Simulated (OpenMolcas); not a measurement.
**H2O (water): HF/cc-pVQZ**

What is the vertical electron affinity of H2O (water) at HF/cc-pVQZ? 

Program for the calculation: OpenMolcas 26.06.

**What was measured.**

NIST CCCBDB quotes, for the gas: dipole moment 1.85 D.

The results are compared with them further down.

**1. The structure to begin with**

The species is H2O (3 atoms), meant as a singlet with charge 0. As SMILES, `O`. Geometry: relaxed at PBE0-D4/def2-TZVP.

Bond lengths: O1–H2 0.960 Å, O1–H3 0.960 Å. Angles: H2–O1–H3 105.1°.

**2. Energy and forces at HF/cc-pVQZ**

Input file geom.xyz:

```xyz
3

O     -0.302700     0.200200    -0.140600
H      0.466500     0.548400     0.315300
H     -0.163800    -0.748600    -0.174700
```

Input file job.input:

```
&GATEWAY
 BasLib=$CurrDir
 Coord=geom.xyz
 Basis=cc-pVQZ
 Group=NoSym

&SEWARD

&SCF
 PrOrbitals=1 1

&ALASKA
```

The basis set cc-pVQZ is read from a file made from the Basis Set Exchange's data (not shown).

Started as:

```
export MOLCAS_MEM=1860
pymolcas job.input > job.log
```

The log of the run:

```text
--- Start Module: gateway ---
[...]
--- Stop Module: gateway /rc=_RC_ALL_IS_WELL_ ---
[...]
      Basis functions          115
[...]
--- Start Module: scf ---
[...]
       Convergence after   9 Iterations
[...]
::    Total SCF energy                                -76.0646792397
[...]
      Total spin, S                                     0.0000000000
[...]
      Total electronic charge=   10.000000
      Total            charge=   -0.000000
[...]
      Dipole Moment (debye):
      Origin of the operator (angstrom)=   -0.2519    0.1666   -0.1170
                   X=  1.5557E+00               Y= -1.0290E+00               Z=  7.2261E-01           Total=  2.0003E+00
      Quadrupole Moment (debye*angstrom):
[...]
--- Stop Module: scf /rc=_RC_ALL_IS_WELL_ ---
[...]
--- Start Module: alaska ---
[...]
 *              Molecular gradients               *
 **************************************************
  Irreducible representation: a
 ------------------------------------------------------------------------------------------
                              X                       Y                       Z
 ------------------------------------------------------------------------------------------
  O1               -2.12190203796183E-02    1.39965158688198E-02   -9.86024108299377E-03
  H2                1.74613702914255E-02    7.07442513494494E-03    1.02537319670986E-02
  H3                3.75765008818407E-03   -2.10709410037677E-02   -3.93490884107169E-04
 ------------------------------------------------------------------------------------------
--- Stop Module: alaska /rc=_RC_ALL_IS_WELL_ ---
[...]
```

Wall time 12 s (1 thread of Arm Neoverse V2, shared host); peak memory 0.7 GiB.

**3. The doublet anion**

geom.xyz is that of step 2.

Input file job.inp:

```
&gateway
 baslib
 $CurrDir
 coord
 geom.xyz
 basis
 cc-pVQZ
 group
 NoSym

&seward

&scf
 uhf
 charge
 -1
 spin
 2
 prorbitals
 1 1

&alaska
```

The basis set cc-pVQZ is read from a file made from the Basis Set Exchange's data (not shown).

Started as:

```
export MOLCAS_MEM=1860
pymolcas job.inp > job.log
```

The log of the run:

```text
--- Start Module: gateway ---
[...]
--- Stop Module: gateway /rc=_RC_ALL_IS_WELL_ ---
[...]
      Basis functions          115
[...]
--- Start Module: scf ---
[...]
       Convergence after  15 Iterations
[...]
::    Total SCF energy                                -75.9518560279
[...]
      Total spin, S                                     0.5011728134
[...]
      Total electronic charge=   11.000000
      Total            charge=   -1.000000
[...]
      Dipole Moment (debye):
      Origin of the operator (angstrom)=   -0.2519    0.1666   -0.1170
                   X= -8.6249E-01               Y=  5.6977E-01               Z= -4.0069E-01           Total=  1.1086E+00
      Center of Charge (angstrom)
[...]
--- Stop Module: scf /rc=_RC_ALL_IS_WELL_ ---
[...]
--- Start Module: alaska ---
[...]
 *              Molecular gradients               *
 **************************************************
  Irreducible representation: a
 ------------------------------------------------------------------------------------------
                              X                       Y                       Z
 ------------------------------------------------------------------------------------------
  O1                1.16299039747760E-02   -7.72059301327643E-03    5.39861700009259E-03
  H2               -6.08112569894592E-03    3.29182994045485E-03   -2.90862161689964E-03
  H3               -5.54877827583866E-03    4.42876307282614E-03   -2.48999538319422E-03
 ------------------------------------------------------------------------------------------
--- Stop Module: alaska /rc=_RC_ALL_IS_WELL_ ---
[...]
```

Run time: 17 s. Hardware: 1 thread of Arm Neoverse V2, shared host; peak memory 0.7 GiB.

**4. What came out**

At HF/cc-pVQZ:

| quantity | value |
| --- | --- |
| singlet H2O: total energy | -76.06468 Eh |
| singlet H2O: dipole moment | 2.00 D |
| singlet H2O: HOMO energy | -13.82 eV |
| singlet H2O: LUMO energy | 3.18 eV |
| singlet H2O: HOMO–LUMO gap | 17.00 eV |
| singlet H2O: largest force on an atom | 1.402 eV/Å |
| doublet anion: total energy | -75.95186 Eh |
| doublet anion: HOMO energy (highest over α and β) | 2.94 eV |
| doublet anion: LUMO energy (lowest over α and β) | 9.21 eV |
| doublet anion: ⟨S²⟩ | 0.752 |
| doublet anion: largest force on an atom | 0.770 eV/Å |
| vertical electron affinity (to the doublet anion) | -3.070 eV |

In words: The anion lies 3.07 eV (296 kJ/mol) above the neutral: the electron isn't bound at this level, and such a value depends on the basis. Without diffuse functions anions come out too high. Hartree–Fock misses the correlation that binds many anions. The largest force (singlet H2O) is 1.40 eV/Å: the shape isn't a stationary point for this species at this level. Mulliken charges (singlet H2O) run from -0.53 on O1 to +0.26 on H2; in a basis this large or diffuse they mean little. At HF/cc-pVQZ: The measured dipole moment is 1.85 D (NIST CCCBDB); the computed value is 0.15 D (8 %) too high. The HOMO (doublet anion) lies at positive energy, 2.94 eV: the electron is unbound at this level or held by a compact basis; values depend on the basis.
